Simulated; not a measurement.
We consider 1T (CdI2-type) ZrS2, described by r²SCAN (plane waves, PAW).

Numerical settings: plane-wave cutoff 500 eV, 12×12×8 k mesh (along the axes of the cell as run), Fermi–Dirac smearing 0.05 eV, scalar-relativistic PAW data made under PBE.

Computed at the level's own relaxed cell.

### Question
Give the computed volume per atom, lattice parameter a, lattice parameter c and band gap.

### Answer

volume per atom: 23.98 Å³/atom
lattice parameter a: 3.691 Å
lattice parameter c: 6.096 Å
band gap: 1.37 eV (on the SCF k mesh)

Measured, for comparison: band gap 1.7 eV (temperature not stated, not corrected to a static lattice, fundamental, indirect, our sources range from 1.68 to 1.78; as tabulated in Rybak et al. (2022), arXiv:2210.12074); lattice constant a 3.662 Å (temperature not stated, not corrected to a static lattice; as tabulated in Björkman (2014), arXiv:1406.2436); lattice parameter c 5.805 Å (temperature not stated, zero-point anharmonic expansion removed (computed with revB86b-DF2); no thermal correction; as tabulated in Björkman (2014), arXiv:1406.2436). Computed (rounded) less measured: lattice constant a +0.8 %, lattice parameter c +5.0 %.

Note: the cell comes from a level without a dispersion term, which matters for the spacing of layers, chains or molecules; the cell has widely spaced layers and the level no dispersion term, so their spacing and the moduli can rest on weak binding.

Spin–orbit coupling is not included.

Computed values are for the static lattice.

It cost very roughly 80 core-seconds of CPU time.

The program is a first-principles code.
